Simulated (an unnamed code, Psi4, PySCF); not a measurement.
System: C2H5, net charge 0, doublet state. SMILES: [CH2]C
Geometry: optimised at B3LYP-D3(BJ)/def2-TZVP (unnamed code).

wB97X-D/6-31G* beside other levels, property by property. Conventions: six Cartesian d functions in 6-31G* and its kin unless marked 5d; frozen cores in correlated levels; atomisation electronic, to ground-state atoms; no spin-orbit coupling; non-relativistic; each state is the SCF solution reached for its charge and spin; open shells spin-unrestricted; no dispersion term unless named. CBS(X,Y): correlation extrapolated as X^-3; Hartree-Fock from the larger set. [CCSD(T)-MP2]/basis is that difference in the basis named. Ab initio and DFT rows: single points at B3LYP-D3(BJ) geometries (unnamed code), with unscaled harmonic terms from B3LYP/6-31G* at its own minima, enthalpies of formation by atomisation with measured atoms.

Measured values: G2/97 table in ASE (Curtiss et al.); they hold spin-orbit and core effects, anharmonicity. Coupled cluster (unnamed code) is a level with limits of its own, used here on species with T1 under 0.025 (0.045 for open shells) and stable references: RI-MP2/CBS(aug-cc-pVTZ,aug-cc-pVQZ)+[CCSD(T)-MP2]/aug-cc-pVTZ.

```json
[
 {"property": "vertical ionisation energy to the singlet (eV)", "wB97X-D/6-31G* (Psi4)": "8.37", "HF/6-31G* (unnamed code)": "7.90", "M06-2X/6-31G* (5d) (PySCF)": "8.39", "M06-2X/def2-TZVPD (PySCF)": "8.50", "to compare with": "8.57 coupled cluster"},
 {"property": "enthalpy of formation at 298 K (kcal/mol)", "wB97X-D/6-31G* (Psi4)": "28.3", "HF/6-31G* (unnamed code)": "166.3", "M06-2X/6-31G* (5d) (PySCF)": "30.0", "M06-2X/def2-TZVPD (PySCF)": "31.3", "to compare with": "28.9 measured"},
 {"property": "atomisation energy (kcal/mol)", "wB97X-D/6-31G* (Psi4)": "604.8", "HF/6-31G* (unnamed code)": "466.8", "M06-2X/6-31G* (5d) (PySCF)": "603.1", "M06-2X/def2-TZVPD (PySCF)": "601.8", "to compare with": "603.2 coupled cluster"}
]
```

As the rows show:
- vertical ionisation energy to the singlet: wB97X-D/6-31G* lies 0.20 eV below coupled cluster.
- enthalpy of formation at 298 K: wB97X-D/6-31G* lies 0.6 kcal/mol below the measured value.
- atomisation energy: wB97X-D/6-31G* lies 1.6 kcal/mol above coupled cluster.

The properties are those with a value to compare with, at most eight drawn at random. No case is left out for the size of its miss. Left out are saddle points of the reference geometry, anions that the best level run finds unbound, excited spin states, species near biochemistry, cases with under five habitual levels, runs that failed or whose electronic state is in doubt, and table entries that another table contradicts.
